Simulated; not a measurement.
# BeBH (singlet): one geometry, many settings at distance B1–H3 = 1.211 Å, part 2 of 2

Gaussian basis; the settings change from run to run.

**7. CCSD on UHF/def2-mTZVP**

Contents of in.yaml:

```yaml
crystal:
  periodic: [false, false, false]
  atoms:
    - {symbol: B, position_ang: [0.000000, -0.168110, 0.784165]}
    - {symbol: Be, position_ang: [0.000000, 0.113479, -1.111448]}
    - {symbol: H, position_ang: [0.000000, 0.788488, 1.526840]}
basis:
  gaussian: {orbitals: def2-mTZVP}
magnetization: {spin_polarized: true, initial_magnetization: 0}
correlation: {method: ccsd, electrons: outside_noble_gas}
accuracy: high
output: {forces: true}
```

Command:

```bash
> dft run in.yaml --threads 1 --pin off --events-out ev --progress --plain --max-ram 2393MiB
```

The log of the run:

```text
Functional definition: HF
  name "HF"
  cite "Fock, Z. Phys. 61, 126 (1930) doi:10.1007/BF01340294"
  parent pbe
  exchange = exact_x
  correlation = 0
685 factors; integrals over basis functions are off by at most 3.4e-9 eV
mean field evaluation 1: about -1079.6240 eV, gradient 6.3e0 eV
mean field evaluation 2: about -1079.6227 eV, gradient 6.3e0 eV
mean field evaluation 4: about -1080.2859 eV, gradient 1.0e0 eV
mean field evaluation 8: about -1080.3174 eV, gradient 1.0e-3 eV
mean field evaluation 16: about -1080.3174 eV, gradient 1.9e-3 eV
mean field evaluation 32: about -1081.8055 eV, gradient 5.8e-1 eV
mean field evaluation 64: about -1080.3174 eV, gradient 1.9e-6 eV
mean field evaluation 96: about -1080.9152 eV, gradient 6.1e-3 eV
mean field evaluation 128: about -1081.7816 eV, gradient 9.2e-1 eV
mean field evaluation 160: about -1081.7990 eV, gradient 1.3e-1 eV
mean field evaluation 192: about -1080.1788 eV, gradient 7.9e-2 eV
mean field evaluation 224: about -1080.9106 eV, gradient 3.9e-4 eV
mean field evaluation 256: about -1081.6285 eV, gradient 1.9e0 eV
mean field evaluation 288: about -1079.0628 eV, gradient 9.5e-3 eV
mean field evaluation 320: about -1080.7458 eV, gradient 9.8e-1 eV
mean field evaluation 352: about -1079.9219 eV, gradient 2.9e0 eV
mean field evaluation 384: about -1077.8449 eV, gradient 8.6e-1 eV
mean field evaluation 416: about -1080.8508 eV, gradient 6.0e-1 eV
mean field evaluation 448: about -1078.8578 eV, gradient 2.9e0 eV
mean field evaluation 480: about -1078.2729 eV, gradient 2.7e-2 eV
mean field evaluation 512: about -1078.2494 eV, gradient 9.1e-2 eV
mean field evaluation 544: about -1079.4948 eV, gradient 9.3e0 eV
mean field evaluation 576: about -1080.1663 eV, gradient 5.5e-2 eV
mean field evaluation 608: about -1079.9422 eV, gradient 1.8e-1 eV
mean field evaluation 640: about -1078.8985 eV, gradient 1.5e0 eV
mean field evaluation 672: about -1078.8135 eV, gradient 1.1e-1 eV
mean field -1081.81165741 eV, -39.7558451316 hartree, gradient 6.1e-8 eV, S^2 0.959074; 21 other end points of the search recorded, 0 dependent functions left out
determinant -1081.81165741 eV, -39.7558451316 hartree, with singles and doubles -1084.13866990 eV, -39.8413612633 hartree
determinant -1080.91057298 eV, -39.7227308895 hartree, with singles and doubles -1083.46780718 eV, -39.8167075131 hartree
determinant -1080.16522160 eV, -39.6953397314 hartree, with singles and doubles -1083.12519273 eV, -39.8041166644 hartree
determinant -1080.15691312 eV, -39.6950344005 hartree, with singles and doubles -1083.26934367 eV, -39.8094141137 hartree
determinant -1079.94041294 eV, -39.6870781656 hartree, with singles and doubles -1083.40961268 eV, -39.8145689044 hartree
determinant -1079.58408677 eV, -39.6739834203 hartree, with singles and doubles -1082.16711836 eV, -39.7689080806 hartree
determinant -1079.50337374 eV, -39.6710172711 hartree, with singles and doubles -1082.45178938 eV, -39.7793695477 hartree
determinant -1079.06280204 eV, -39.6548265600 hartree, with singles and doubles -1081.91913691 eV, -39.7597949303 hartree
determinant -1078.81392105 eV, -39.6456803522 hartree, with singles and doubles -1081.50629918 eV, -39.7446234235 hartree
determinant -1080.31743202 eV, -39.7009333612 hartree, with singles and doubles -1084.11928588 eV, -39.8406489137 hartree
determinant -1081.81165741 eV, -39.7558451316 hartree, with singles and doubles -1084.16375551 eV, -39.8422831425 hartree
determinant -1080.31743202 eV, -39.7009333612 hartree, with singles and doubles -1084.10041984 eV, -39.8399555995 hartree
2 core orbitals not correlated: weight in the atoms' cores, before any rotation towards them, 1.000 or more for the frozen orbitals, at most 0.000 for the correlated occupied ones
reference -1081.81165741 eV, -39.7558451316 hartree; 3, 3 occupied and 28, 28 virtual orbitals, 685 factors
second order -1.71859409 eV of doubles, -0.00000000 eV of singles
cycle   1  -2.35209779 eV  change    3.2e-7 eV  update   3.9e-6
cycle   2  -2.35209747 eV  change    3.2e-7 eV  update   3.0e-6
cycle   3  -2.35209766 eV  change   -1.9e-7 eV  update   1.6e-6
cycle   4  -2.35209831 eV  change   -6.4e-7 eV  update   9.0e-7
cycle   5  -2.35209851 eV  change   -2.0e-7 eV  update   5.8e-7
cycle   6  -2.35209870 eV  change   -1.9e-7 eV  update   4.9e-7
cycle   7  -2.35209899 eV  change   -2.9e-7 eV  update   4.3e-7
cycle   8  -2.35209938 eV  change   -3.9e-7 eV  update   3.6e-7
cycle   9  -2.35209973 eV  change   -3.5e-7 eV  update   2.9e-7
cycle  10  -2.35209997 eV  change   -2.4e-7 eV  update   2.1e-7
cycle  11  -2.35210013 eV  change   -1.6e-7 eV  update   1.5e-7
cycle  12  -2.35210016 eV  change   -3.0e-8 eV  update   1.0e-7
cycle  13  -2.35210021 eV  change   -5.0e-8 eV  update   7.8e-8
cycle  14  -2.35210026 eV  change   -4.7e-8 eV  update   4.9e-8
cycle  15  -2.35210028 eV  change   -2.2e-8 eV  update   3.6e-8
cycle  16  -2.35210017 eV  change    1.1e-7 eV  update   9.5e-8
cycle  17  -2.35210019 eV  change   -2.3e-8 eV  update   5.1e-8
cycle  18  -2.35210018 eV  change    1.2e-8 eV  update   2.2e-8
cycle  19  -2.35210018 eV  change    4.3e-9 eV  update   1.2e-8
cycle  20  -2.35210017 eV  change    4.4e-9 eV  update   6.3e-9
cycle  21  -2.35210017 eV  change  -7.4e-10 eV  update   3.0e-9
cycle  22  -2.35210017 eV  change  -9.0e-10 eV  update   1.3e-9
cycle  23  -2.35210017 eV  change  -1.3e-10 eV  update  6.0e-10
the calculation of the forces begins
Total energy: -1084.16375758 eV, -39.8422832187 hartree
Atom 0 at     0.000000    -0.168110     0.784165 Å, force     0.000000     0.471810     0.005965 eV/Å
Atom 1 at     0.000000     0.113479    -1.111448 Å, force    -0.000000    -0.156818    -0.102274 eV/Å
Atom 2 at     0.000000     0.788488     1.526840 Å, force    -0.000000    -0.314991     0.096310 eV/Å
Dipole moment:    -0.000000     0.020882    -0.023650 e Å
```

Wall time 4.2 s (1 thread of AMD EPYC 7B13, shared host).

From the report: ⟨S²⟩ of the determinant 0.959 (pure singlet: 0.00); correlation -2.3521 eV; T1 0.049; largest double amplitude 0.08. The determinant of CCSD (⟨S²⟩ 0.96) is far from a pure spin state, so its energy mixes those of several spin states; that is harmless only where they are near-degenerate.

**8. CCSDT(Q)/B on RHF/def2-mTZVP**

Contents of in.yaml:

```yaml
crystal:
  periodic: [false, false, false]
  atoms:
    - {symbol: B, position_ang: [0.000000, -0.168110, 0.784165]}
    - {symbol: Be, position_ang: [0.000000, 0.113479, -1.111448]}
    - {symbol: H, position_ang: [0.000000, 0.788488, 1.526840]}
basis:
  gaussian: {orbitals: def2-mTZVP, fitting: {mean_field: def2-universal-jkfit}}
magnetization: {spin_polarized: false}
hamiltonian: {pseudopotentials: {relativity: none}}
correlation: {method: ccsdt_q_b, electrons: all}
```

Launched as before.

The log of the run:

```text
Functional definition: HF
  name "HF"
  cite "Fock, Z. Phys. 61, 126 (1930) doi:10.1007/BF01340294"
  parent pbe
  exchange = exact_x
  correlation = 0
144 factors; integrals over basis functions are off by at most 4.5e-1 eV
mean field evaluation 1: about -1079.6239 eV, gradient 8.8e0 eV
mean field evaluation 2: about -1080.1893 eV, gradient 3.4e0 eV
mean field evaluation 4: about -1080.3128 eV, gradient 5.7e-1 eV
mean field evaluation 8: about -1079.6240 eV, gradient 8.8e0 eV
mean field evaluation 16: about -1078.2497 eV, gradient 6.9e-2 eV
mean field evaluation 32: about -1078.2498 eV, gradient 3.9e-4 eV
mean field evaluation 64: about -1080.2850 eV, gradient 1.1e0 eV
mean field -1080.31757743 eV, -39.7009387050 hartree, gradient 2.9e-6 eV, S^2 0.000000; 2 other end points of the search recorded, 0 dependent functions left out; unrestricted orbitals would lower it
determinant -1080.31757743 eV, -39.7009387050 hartree, with singles and doubles -1084.92187052 eV, -39.8701433551 hartree
determinant -1078.24977785 eV, -39.6249484722 hartree, with singles and doubles -1082.55095065 eV, -39.7830136571 hartree
unrestricted determinant -1081.81174889 eV, -39.7558484934 hartree, S^2 0.9591
reference -1080.31757743 eV, -39.7009387050 hartree; 5, 5 occupied and 28, 28 virtual orbitals, 144 factors
second order -3.45072124 eV of doubles, -0.00000000 eV of singles
cycle   1  -4.06421310 eV  change   -6.1e-1 eV  update   1.2e-1
cycle   2  -4.50749171 eV  change   -4.4e-1 eV  update   8.0e-2
cycle   3  -4.83334627 eV  change   -3.3e-1 eV  update   4.9e-2
cycle   4  -4.80674530 eV  change    2.7e-2 eV  update   2.2e-2
cycle   5  -4.85513538 eV  change   -4.8e-2 eV  update   1.3e-2
cycle   6  -4.86535136 eV  change   -1.0e-2 eV  update   7.6e-3
cycle   7  -4.85450053 eV  change    1.1e-2 eV  update   4.3e-3
cycle   8  -4.86341076 eV  change   -8.9e-3 eV  update   2.4e-3
cycle   9  -4.86313983 eV  change    2.7e-4 eV  update   1.1e-3
cycle  10  -4.86142034 eV  change    1.7e-3 eV  update   5.6e-4
cycle  11  -4.86175477 eV  change   -3.3e-4 eV  update   2.2e-4
cycle  12  -4.86174868 eV  change    6.1e-6 eV  update   1.2e-4
cycle  13  -4.86188803 eV  change   -1.4e-4 eV  update   7.2e-5
cycle  14  -4.86190090 eV  change   -1.3e-5 eV  update   4.4e-5
cycle  15  -4.86189207 eV  change    8.8e-6 eV  update   2.7e-5
cycle  16  -4.86189824 eV  change   -6.2e-6 eV  update   1.6e-5
cycle  17  -4.86189737 eV  change    8.6e-7 eV  update   7.2e-6
cycle  18  -4.86189853 eV  change   -1.2e-6 eV  update   3.1e-6
cycle  19  -4.86189654 eV  change    2.0e-6 eV  update   1.3e-6
cycle  20  -4.86189529 eV  change    1.2e-6 eV  update   6.6e-7
cycle  21  -4.86189474 eV  change    5.5e-7 eV  update   3.3e-7
perturbative correction -0.01436839 eV, -0.0005280285 hartree
Total energy: -1085.19384056 eV, -39.8801380699 hartree
```

Wall time 3 s (1 thread of AMD EPYC 7B13, shared host).

From the report: correlation -4.8763 eV; T1 0.037; largest double amplitude 0.39.

**9. CCSD(T) on UHF/x2c-TZVPPall**

Contents of in.yaml:

```yaml
crystal:
  periodic: [false, false, false]
  atoms:
    - {symbol: B, position_ang: [0.000000, -0.168110, 0.784165]}
    - {symbol: Be, position_ang: [0.000000, 0.113479, -1.111448]}
    - {symbol: H, position_ang: [0.000000, 0.788488, 1.526840]}
basis:
  gaussian: {orbitals: x2c-TZVPPall}
magnetization: {spin_polarized: true, initial_magnetization: 0}
correlation: {method: ccsd_t, electrons: outside_noble_gas}
scf: {lower_state_search: light}
output: {forces: true}
```

Launched as before.

The log of the run:

```text
Functional definition: HF
  name "HF"
  cite "Fock, Z. Phys. 61, 126 (1930) doi:10.1007/BF01340294"
  parent pbe
  exchange = exact_x
  correlation = 0
422 factors; integrals over basis functions are off by at most 1.1e-3 eV
mean field evaluation 1: about -1080.0190 eV, gradient 6.5e0 eV
mean field evaluation 2: about -1080.0197 eV, gradient 6.5e0 eV
mean field evaluation 4: about -1080.6977 eV, gradient 1.0e0 eV
mean field evaluation 8: about -1080.7322 eV, gradient 1.5e-3 eV
mean field evaluation 16: about -1082.0328 eV, gradient 1.8e0 eV
mean field evaluation 32: about -1080.0190 eV, gradient 6.5e0 eV
mean field evaluation 64: about -1082.2113 eV, gradient 6.5e-5 eV
mean field evaluation 96: about -1081.5239 eV, gradient 5.6e0 eV
mean field evaluation 128: about -1082.0148 eV, gradient 2.7e0 eV
mean field evaluation 160: about -1081.3545 eV, gradient 5.5e-3 eV
mean field evaluation 192: about -1081.3457 eV, gradient 3.3e-1 eV
mean field evaluation 224: about -1082.2113 eV, gradient 2.7e-2 eV
mean field evaluation 256: about -1078.9833 eV, gradient 4.0e0 eV
mean field evaluation 288: about -1078.6251 eV, gradient 6.8e-4 eV
mean field evaluation 320: about -1082.2112 eV, gradient 5.9e-2 eV
mean field evaluation 352: about -1078.6251 eV, gradient 1.2e-2 eV
mean field evaluation 384: about -1079.8994 eV, gradient 1.1e-3 eV
mean field evaluation 416: about -1080.3554 eV, gradient 2.4e-1 eV
mean field evaluation 448: about -1078.2157 eV, gradient 1.1e0 eV
mean field evaluation 480: about -1081.3148 eV, gradient 2.8e-1 eV
mean field evaluation 512: about -1080.7320 eV, gradient 1.4e-2 eV
mean field evaluation 544: about -1078.8381 eV, gradient 6.6e0 eV
mean field evaluation 576: about -1082.2059 eV, gradient 2.4e-1 eV
mean field evaluation 608: about -1080.7488 eV, gradient 2.4e0 eV
mean field evaluation 640: about -1079.5682 eV, gradient 4.0e-2 eV
mean field evaluation 672: about -1079.2011 eV, gradient 7.6e-4 eV
mean field -1082.21131269 eV, -39.7705321923 hartree, gradient 2.4e-6 eV, S^2 0.964043; 20 other end points of the search recorded, 0 dependent functions left out
determinant -1082.21131269 eV, -39.7705321923 hartree, with singles and doubles -1085.36646281 eV, -39.8864818205 hartree
determinant -1081.35448881 eV, -39.7390444953 hartree, with singles and doubles -1084.72507024 eV, -39.8629110783 hartree
determinant -1080.60321730 eV, -39.7114357764 hartree, with singles and doubles -1084.49423634 eV, -39.8544280889 hartree
determinant -1080.35784567 eV, -39.7024185355 hartree, with singles and doubles -1084.56292515 eV, -39.8569523560 hartree
determinant -1079.97289981 eV, -39.6882720361 hartree, with singles and doubles -1083.42683129 eV, -39.8152016767 hartree
determinant -1079.89941697 eV, -39.6855715914 hartree, with singles and doubles -1083.70200769 eV, -39.8253142230 hartree
determinant -1079.56849436 eV, -39.6734104099 hartree, with singles and doubles -1083.27415019 eV, -39.8095907501 hartree
determinant -1079.20112536 eV, -39.6599098482 hartree, with singles and doubles -1082.83981323 eV, -39.7936291611 hartree
determinant -1080.73224758 eV, -39.7161775520 hartree, with singles and doubles -1085.33800852 eV, -39.8854361446 hartree
determinant -1082.21131269 eV, -39.7705321923 hartree, with singles and doubles -1085.32672957 eV, -39.8850216509 hartree
determinant -1080.73224758 eV, -39.7161775520 hartree, with singles and doubles -1085.24033863 eV, -39.8818468424 hartree
2 core orbitals not correlated: weight in the atoms' cores, before any rotation towards them, 1.000 or more for the frozen orbitals, at most 0.000 for the correlated occupied ones
reference -1082.21131269 eV, -39.7705321923 hartree; 3, 3 occupied and 59, 59 virtual orbitals, 422 factors
second order -2.40547604 eV of doubles, -0.00000000 eV of singles
cycle   1  -3.11541631 eV  change    5.8e-7 eV  update   5.1e-6
cycle   2  -3.11541519 eV  change    1.1e-6 eV  update   4.0e-6
cycle   3  -3.11541442 eV  change    7.7e-7 eV  update   2.2e-6
cycle   4  -3.11541371 eV  change    7.0e-7 eV  update   1.5e-6
cycle   5  -3.11541310 eV  change    6.1e-7 eV  update   1.1e-6
cycle   6  -3.11541246 eV  change    6.4e-7 eV  update   8.9e-7
cycle   7  -3.11541177 eV  change    6.9e-7 eV  update   7.1e-7
cycle   8  -3.11541098 eV  change    8.0e-7 eV  update   5.3e-7
cycle   9  -3.11541047 eV  change    5.1e-7 eV  update   3.6e-7
cycle  10  -3.11541018 eV  change    2.9e-7 eV  update   2.4e-7
perturbative correction -0.11526014 eV, -0.0042357321 hartree
the calculation of the forces begins
Total energy: -1085.44198302 eV, -39.8892571368 hartree
Relativity: scalar
Atom 0 at     0.000000    -0.168110     0.784165 Å, force    -0.000000     0.367324    -0.114657 eV/Å
Atom 1 at     0.000000     0.113479    -1.111448 Å, force     0.000000    -0.142433     0.009929 eV/Å
Atom 2 at     0.000000     0.788488     1.526840 Å, force     0.000000    -0.224891     0.104728 eV/Å
Dipole moment:    -0.000000    -0.009288    -0.057092 e Å
```

Wall time 11 s (1 thread of AMD EPYC 7B13, shared host).

From the report: ⟨S²⟩ of the determinant 0.964 (pure singlet: 0.00); correlation -3.2307 eV; T1 0.048; largest double amplitude 0.06. The determinant of CCSD(T) (⟨S²⟩ 0.96) is far from a pure spin state, so its energy mixes those of several spin states; high orders of coupled cluster remove much of that, low ones don't.

**10. CCSDT(Q)/6-31G**

Contents of in.yaml:

```yaml
crystal:
  periodic: [false, false, false]
  atoms:
    - {symbol: B, position_ang: [0.000000, -0.168110, 0.784165]}
    - {symbol: Be, position_ang: [0.000000, 0.113479, -1.111448]}
    - {symbol: H, position_ang: [0.000000, 0.788488, 1.526840]}
basis:
  gaussian: {orbitals: 6-31G}
magnetization: {spin_polarized: true, initial_magnetization: 0}
hamiltonian: {xc: {name: PBE0}}
correlation: {method: ccsdt_q, electrons: outside_noble_gas}
output: {forces: true}
```

Same command.

The log of the run:

```text
Functional definition: PBE0
  name "PBE0"
  cite "Adamo & Barone, J. Chem. Phys. 110, 6158 (1999) doi:10.1063/1.478522"
  cite "Perdew, Burke & Ernzerhof, Phys. Rev. Lett. 77, 3865 (1996) doi:10.1103/PhysRevLett.77.3865"
  parent pbe
  parameter a = 0.25
  parameter kappa = 0.804
  parameter beta = 0.06672455060314922
  exchange = (1 - a)*pbe_x(kappa = kappa, mu = beta*pi^2/3) + a*exact_x
  correlation = pbe_c(beta = beta)
451 factors; integrals over basis functions are off by at most 2.1e-7 eV
mean field evaluation 1: about -1083.8027 eV, gradient 1.3e1 eV
mean field evaluation 2: about -1083.7957 eV, gradient 1.3e1 eV
mean field evaluation 4: about -1085.9540 eV, gradient 1.1e0 eV
mean field evaluation 8: about -1085.9639 eV, gradient 5.9e-2 eV
mean field evaluation 16: about -1085.9639 eV, gradient 2.0e-6 eV
mean field evaluation 32: about -1086.2122 eV, gradient 5.9e-4 eV
mean field evaluation 64: about -1086.4883 eV, gradient 1.0e0 eV
mean field -1086.51600007 eV, -39.9287265356 hartree, gradient 2.9e-6 eV, S^2 0.855451; 9 other end points of the search recorded, 0 dependent functions left out
2 core orbitals not correlated: weight in the atoms' cores, before any rotation towards them, 1.000 or more for the frozen orbitals, at most 0.000 for the correlated occupied ones
reference -1081.16618413 eV, -39.7321244262 hartree; 3, 3 occupied and 15, 15 virtual orbitals, 451 factors
second order -1.35572093 eV of doubles, -0.08602125 eV of singles
cycle   1  -1.76347355 eV  change   -3.2e-1 eV  update   5.8e-2
cycle   2  -1.97527308 eV  change   -2.1e-1 eV  update   3.1e-2
cycle   3  -2.00333705 eV  change   -2.8e-2 eV  update   1.7e-2
cycle   4  -2.02806199 eV  change   -2.5e-2 eV  update   1.2e-2
cycle   5  -2.03564117 eV  change   -7.6e-3 eV  update   8.2e-3
cycle   6  -2.03893341 eV  change   -3.3e-3 eV  update   6.9e-3
cycle   7  -2.04427609 eV  change   -5.3e-3 eV  update   6.2e-3
cycle   8  -2.04868210 eV  change   -4.4e-3 eV  update   5.7e-3
cycle   9  -2.05151456 eV  change   -2.8e-3 eV  update   5.5e-3
cycle  10  -2.05476009 eV  change   -3.2e-3 eV  update   5.3e-3
cycle  11  -2.06566394 eV  change   -1.1e-2 eV  update   5.2e-3
cycle  12  -2.08113863 eV  change   -1.5e-2 eV  update   4.9e-3
cycle  13  -2.10943583 eV  change   -2.8e-2 eV  update   4.3e-3
cycle  14  -2.10721417 eV  change    2.2e-3 eV  update   3.6e-3
cycle  15  -2.12871816 eV  change   -2.2e-2 eV  update   2.6e-3
cycle  16  -2.12300731 eV  change    5.7e-3 eV  update   3.3e-3
cycle  17  -2.12752919 eV  change   -4.5e-3 eV  update   1.2e-3
cycle  18  -2.12678064 eV  change    7.5e-4 eV  update   4.9e-4
cycle  19  -2.12674703 eV  change    3.4e-5 eV  update   3.6e-4
cycle  20  -2.12673625 eV  change    1.1e-5 eV  update   1.5e-4
cycle  21  -2.12659559 eV  change    1.4e-4 eV  update   8.7e-5
cycle  22  -2.12660013 eV  change   -4.5e-6 eV  update   4.6e-5
cycle  23  -2.12665463 eV  change   -5.5e-5 eV  update   2.7e-5
cycle  24  -2.12662731 eV  change    2.7e-5 eV  update   1.6e-5
cycle  25  -2.12664423 eV  change   -1.7e-5 eV  update   8.2e-6
cycle  26  -2.12664579 eV  change   -1.6e-6 eV  update   5.2e-6
cycle  27  -2.12664221 eV  change    3.6e-6 eV  update   3.8e-6
cycle  28  -2.12662874 eV  change    1.3e-5 eV  update   2.9e-6
cycle  29  -2.12662151 eV  change    7.2e-6 eV  update   1.6e-6
cycle  30  -2.12661922 eV  change    2.3e-6 eV  update   8.2e-7
cycle  31  -2.12661768 eV  change    1.5e-6 eV  update   5.0e-7
cycle  32  -2.12661789 eV  change   -2.1e-7 eV  update   2.5e-7
cycle  33  -2.12661799 eV  change   -1.0e-7 eV  update   1.5e-7
perturbative correction -0.01349218 eV, -0.0004958285 hartree
the calculation of the forces begins
Total energy: -1083.30629431 eV, -39.8107720244 hartree
Atom 0 at     0.000000    -0.168110     0.784165 Å, force     0.000000    -0.203019     0.043232 eV/Å
Atom 1 at     0.000000     0.113479    -1.111448 Å, force    -0.000000    -0.016939    -0.350848 eV/Å
Atom 2 at     0.000000     0.788488     1.526840 Å, force    -0.000000     0.219958     0.307616 eV/Å
Dipole moment:     0.000000    -0.040732     0.009153 e Å
```

It took 10 s on 1 thread of AMD EPYC 7B13, shared host.

From the report: ⟨S²⟩ of the determinant 0.855 (pure singlet: 0.00); correlation -2.1401 eV; T1 0.106; largest double amplitude 0.44. The determinant of CCSDT(Q) (⟨S²⟩ 0.86) is far from a pure spin state, so its energy mixes those of several spin states; high orders of coupled cluster remove much of that, low ones don't. The orbitals are Kohn-Sham ones, so correlation energy and T1 don't compare with those on Hartree-Fock orbitals.

**11. All runs side by side**

Where basis and cores are those of an earlier FCI/cc-pVDZ run (-1084.7999 eV), and the records show the same count of frozen orbitals and kind of state, the miss against it is given; a blank cell means that this couldn't be shown. † marks a result that the program doubts.

```tsv
level	correlated	functions	energy (eV)	from FCI (meV)	time
MRCISD+Q(4,2)/def2-SVP †	outside noble gas	28	-1083.6487		0.42 s
CCSD(T)/pcseg-2 (on B3LYP orbitals)	outside noble gas	59	-1085.0074		2.1 s
BCCD(T)/6-31G* (on B3LYP orbitals)	all	32	-1084.4506		2.3 s
CCSDT(Q)/B/cc-pVDZ (on PBE0 orbitals)	outside noble gas	33	-1084.7751	24.9	7 s
CCSDT(Q) on RHF/cc-pVDZ	outside noble gas	33	-1084.7981	1.8	2.1 s
CCSD on UHF/def2-mTZVP	outside noble gas	33	-1084.1638		4.2 s
CCSDT(Q)/B on RHF/def2-mTZVP	all	33	-1085.1938		3 s
CCSD(T) on UHF/x2c-TZVPPall	outside noble gas	64	-1085.4420		11 s
CCSDT(Q)/6-31G (on PBE0 orbitals)	outside noble gas	20	-1083.3063		10 s
```

**12. What came out**

This closing draws on all 2 parts.

```
quantity                              value
    runs                                  9
quickest   MRCISD+Q(4,2)/def2-SVP †, 0.42 s
 slowest  CCSD(T) on UHF/x2c-TZVPPall, 11 s
```

In words: Total energies in different bases, with other cores or another treatment of relativity can't be set against each other. CCSD(T) on UHF/x2c-TZVPPall took 26 times as long as MRCISD+Q(4,2)/def2-SVP †; the jobs differ in more than the method. Among the correlated runs with a miss given, it spans +2 to +25 meV. Cores frozen from Kohn-Sham orbitals shift the total energy.
